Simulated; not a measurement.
**H₃S+ (singlet): correlated methods under varied settings at distance S1–H2 = 2.146 Å**

What do other methods and options give for H₃S+ (singlet) at this geometry, and how long do they take?

Method: the settings change from run to run; program: unnamed code, Gaussian basis.

13 further runs of the same task are left out: 12 that didn't finish, 1 set aside as unsound or not needed.

**1. The system**

The geometry derives from a PBE0/def2-TZVP stationary point (not a proven minimum). One bond is set to the value named and the two fragments are kept rigid.

4 atoms, charge 1, spin multiplicity 1.

Atoms are counted from 1 here; the program's logs count them from 0.

Bond lengths: S1–H3 1.357 Å, S1–H4 1.357 Å. Angles: H3–S1–H4 94.1°.

**2. HF/STO-3G**

The input, in.yaml:

```yaml
crystal:
  periodic: [false, false, false]
  atoms:
    - {symbol: S, position_ang: [-0.018715, -0.000196, -0.074672]}
    - {symbol: H, position_ang: [1.788726, 0.019021, 1.082091]}
    - {symbol: H, position_ang: [-0.607263, 0.987258, 0.646741]}
    - {symbol: H, position_ang: [-0.586082, -1.000030, 0.646661]}
basis:
  gaussian: {orbitals: STO-3G}
total_charge: 1
magnetization: {spin_polarized: true, initial_magnetization: 0}
hamiltonian: {xc: hf, pseudopotentials: {relativity: none}}
output: {forces: true, orbitals: {seedname: orbitals}}
```

Launch:

```console
$ dft run in.yaml --threads 1 --pin off --events-out ev --progress --plain --max-ram 2393MiB
```

The log of the run:

```text
Functional definition: HF
  name "HF"
  cite "Fock, Z. Phys. 61, 126 (1930) doi:10.1007/BF01340294"
  parent pbe
  exchange = exact_x
  correlation = 0
130 factors; integrals over basis functions are off by at most 2.2e-5 eV
mean field evaluation 1: about -10733.8776 eV, gradient 1.1e1 eV
mean field evaluation 2: about -10733.8849 eV, gradient 1.1e1 eV
mean field evaluation 4: about -10735.2649 eV, gradient 3.0e-1 eV
mean field evaluation 8: about -10735.2649 eV, gradient 6.1e-6 eV
mean field evaluation 16: about -10736.2717 eV, gradient 1.8e-4 eV
mean field evaluation 32: about -10736.2716 eV, gradient 2.8e-2 eV
mean field -10736.27165314 eV, -394.5507059467 hartree, gradient 9.0e-5 eV, S^2 0.711212; 4 other end points of the search recorded, 0 dependent functions left out
the calculation of the forces begins
reference -10736.27165314 eV, -394.5507059467 hartree; 9, 9 occupied and 3, 3 virtual orbitals, 130 factors
Total energy: -10736.27165314 eV, -394.5507059467 hartree
Atom 0 at    -0.018715    -0.000196    -0.074672 Å, force     1.538980     0.016367     0.884029 eV/Å
Atom 1 at     1.788726     0.019021     1.082091 Å, force    -1.622495    -0.017254    -0.975744 eV/Å
Atom 2 at    -0.607263     0.987258     0.646741 Å, force     0.040316     0.135710     0.045863 eV/Å
Atom 3 at    -0.586082    -1.000030     0.646661 Å, force     0.043199    -0.134823     0.045852 eV/Å
Dipole moment:    -0.098503    -0.001066     0.400099 e Å
```

Run time: 0.63 s. Hardware: 1 thread of AMD EPYC, shared host.

From the report: ⟨S²⟩ of the determinant 0.711 (pure singlet: 0.00). The determinant is far from a pure spin state, so its energy mixes those of several spin states (harmless only where they are near-degenerate, as at dissociation).

**3. CCSD on RHF/cc-pVDZ**

The input, in.yaml:

```yaml
crystal:
  periodic: [false, false, false]
  atoms:
    - {symbol: S, position_ang: [-0.018715, -0.000196, -0.074672]}
    - {symbol: H, position_ang: [1.788726, 0.019021, 1.082091]}
    - {symbol: H, position_ang: [-0.607263, 0.987258, 0.646741]}
    - {symbol: H, position_ang: [-0.586082, -1.000030, 0.646661]}
basis:
  gaussian: {orbitals: cc-pVDZ}
total_charge: 1
magnetization: {spin_polarized: false}
correlation: {method: ccsd, electrons: outside_noble_gas, diis_vectors: 2}
output: {forces: true}
```

Launched as before.

The log of the run (excerpt; [...] marks lines left out):

```text
Functional definition: HF
  name "HF"
  cite "Fock, Z. Phys. 61, 126 (1930) doi:10.1007/BF01340294"
  parent pbe
[...]
328 factors; integrals over basis functions are off by at most 1.4e-3 eV
[...]
mean field -10853.63931492 eV, -398.8638879622 hartree, gradient 1.7e-6 eV, S^2 0.000000; 0 other end points of the search recorded, 0 dependent functions left out; unrestricted orbitals would lower it
5 core orbitals not correlated: weight in the atoms' cores, before any rotation towards them, 1.000 or more for the frozen orbitals, at most 0.000 for the correlated occupied ones
reference -10853.63931492 eV, -398.8638879622 hartree; 4, 4 occupied and 24, 24 virtual orbitals, 328 factors
second order -4.31562157 eV of doubles, -0.00000000 eV of singles
cycle   1  -4.85659292 eV  change   -5.4e-1 eV  update   7.4e-2
[...]
cycle  14  -5.20605498 eV  change    5.0e-6 eV  update   2.8e-6
[...]
Total energy: -10858.84536989 eV, -399.0552069539 hartree
Atom 0 at    -0.018715    -0.000196    -0.074672 Å, force     2.742168     0.029176     1.261782 eV/Å
Atom 1 at     1.788726     0.019021     1.082091 Å, force    -2.700846    -0.028721    -1.627947 eV/Å
Atom 2 at    -0.607263     0.987258     0.646741 Å, force    -0.022296     0.153208     0.183089 eV/Å
Atom 3 at    -0.586082    -1.000030     0.646661 Å, force    -0.019026    -0.153663     0.183076 eV/Å
Dipole moment:     0.139678     0.001471     0.449507 e Å
```

It took 1.5 s on 1 thread of AMD EPYC, shared host.

From the report: correlation -5.2061 eV; T1 0.022; largest double amplitude 0.23.

**4. CCSDT on UHF/def2-mTZVP**

Changes to in.yaml since step 3:

```diff
@@ -8,6 +8,5 @@
 basis:
-  gaussian: {orbitals: cc-pVDZ}
+  gaussian: {orbitals: def2-mTZVP}
 total_charge: 1
-magnetization: {spin_polarized: false}
-correlation: {method: ccsd, electrons: outside_noble_gas, diis_vectors: 2}
-output: {forces: true}
+magnetization: {spin_polarized: true, initial_magnetization: 0}
+correlation: {method: ccsdt, electrons: outside_noble_gas}
```

Same command.

The log of the run (excerpt; [...] marks lines left out):

```text
Functional definition: HF
  name "HF"
  cite "Fock, Z. Phys. 61, 126 (1930) doi:10.1007/BF01340294"
  parent pbe
[...]
510 factors; integrals over basis functions are off by at most 2.1e-7 eV
[...]
mean field -10853.93402889 eV, -398.8747185010 hartree, gradient 1.7e-6 eV, S^2 0.594094; 5 other end points of the search recorded, 0 dependent functions left out
determinant -10853.93402889 eV, -398.8747185010 hartree, with singles and doubles -10858.28507614 eV, -399.0346165383 hartree
determinant -10853.46791964 eV, -398.8575893020 hartree, with singles and doubles -10858.37121191 eV, -399.0377819694 hartree
5 core orbitals not correlated: weight in the atoms' cores, before any rotation towards them, 1.000 or more for the frozen orbitals, at most 0.000 for the correlated occupied ones
reference -10853.93402889 eV, -398.8747185010 hartree; 4, 4 occupied and 22, 22 virtual orbitals, 510 factors
second order -3.19390014 eV of doubles, -0.00000000 eV of singles
cycle   1  -3.68580587 eV  change   -4.9e-1 eV  update   7.5e-2
[...]
cycle  20  -4.61327987 eV  change    1.0e-7 eV  update   1.0e-7
Total energy: -10858.54730876 eV, -399.0442534091 hartree
```

Run time: 8 s. Hardware: 1 thread of AMD EPYC, shared host.

From the report: ⟨S²⟩ of the determinant 0.594 (pure singlet: 0.00); correlation -4.6133 eV; T1 0.108; largest double amplitude 0.30. The determinant is far from a pure spin state, so its energy mixes those of several spin states (harmless only where they are near-degenerate, as at dissociation).

**5. CCSD(T) on RHF/def2-TZVP**

Changes to in.yaml since step 4:

```diff
@@ -8,5 +8,7 @@
 basis:
-  gaussian: {orbitals: def2-mTZVP}
+  gaussian: {orbitals: def2-TZVP}
 total_charge: 1
-magnetization: {spin_polarized: true, initial_magnetization: 0}
-correlation: {method: ccsdt, electrons: outside_noble_gas}
+magnetization: {spin_polarized: false}
+correlation: {method: ccsd_t, electrons: all}
+accuracy: high
+output: {forces: true}
```

The command is unchanged.

The log of the run (excerpt; [...] marks lines left out):

```text
Functional definition: HF
  name "HF"
  cite "Fock, Z. Phys. 61, 126 (1930) doi:10.1007/BF01340294"
  parent pbe
[...]
926 factors; integrals over basis functions are off by at most 3.7e-9 eV
[...]
mean field -10853.99409053 eV, -398.8769257255 hartree, gradient 1.0e-8 eV, S^2 0.000000; 0 other end points of the search recorded, 0 dependent functions left out; unrestricted orbitals would lower it
reference -10853.99409053 eV, -398.8769257255 hartree; 9, 9 occupied and 46, 46 virtual orbitals, 926 factors
second order -7.91197409 eV of doubles, -0.00000000 eV of singles
cycle   1  -8.43007714 eV  change   -5.2e-1 eV  update   7.1e-2
[...]
cycle  25  -8.77588635 eV  change  -4.7e-10 eV  update  2.0e-10
perturbative correction -0.30172890 eV, -0.0110883325 hartree
[...]
Total energy: -10863.07170578 eV, -399.2105219328 hartree
Atom 0 at    -0.018715    -0.000196    -0.074672 Å, force     2.465764     0.026222     1.454124 eV/Å
Atom 1 at     1.788726     0.019021     1.082091 Å, force    -2.653427    -0.028217    -1.582307 eV/Å
Atom 2 at    -0.607263     0.987258     0.646741 Å, force     0.094416    -0.053810     0.064089 eV/Å
Atom 3 at    -0.586082    -1.000030     0.646661 Å, force     0.093248     0.055805     0.064094 eV/Å
Dipole moment:     0.157082     0.001657     0.424637 e Å
```

Wall time 26 s (1 thread of AMD EPYC, shared host).

From the report: correlation -9.0776 eV; T1 0.013; largest double amplitude 0.21.

**6. The runs in one table**

Where basis and cores are those of an earlier RCCSDTQ/cc-pVDZ run (-10859.0435 eV), and the state is the same kind, the miss against it is given.

| level | correlated | functions | energy (eV) | from RCCSDTQ (meV) | time |
| --- | --- | --- | --- | --- | --- |
| HF/STO-3G |  | 12 | -10736.2717 |  | 0.63 s |
| CCSD on RHF/cc-pVDZ | outside noble gas | 33 | -10858.8454 | 198.1 | 1.5 s |
| CCSDT on UHF/def2-mTZVP | outside noble gas | 31 | -10858.5473 |  | 8 s |
| CCSD(T) on RHF/def2-TZVP | all | 55 | -10863.0717 |  | 26 s |

**7. Summary of results**

```
quantity                           value
    runs                               4
quickest               HF/STO-3G, 0.63 s
 slowest  CCSD(T) on RHF/def2-TZVP, 26 s
```

**Reading.** Total energies in different bases, with other cores or another treatment of relativity can't be set against each other. CCSD(T) on RHF/def2-TZVP took 41 times as long as HF/STO-3G; the jobs differ in more than the method.
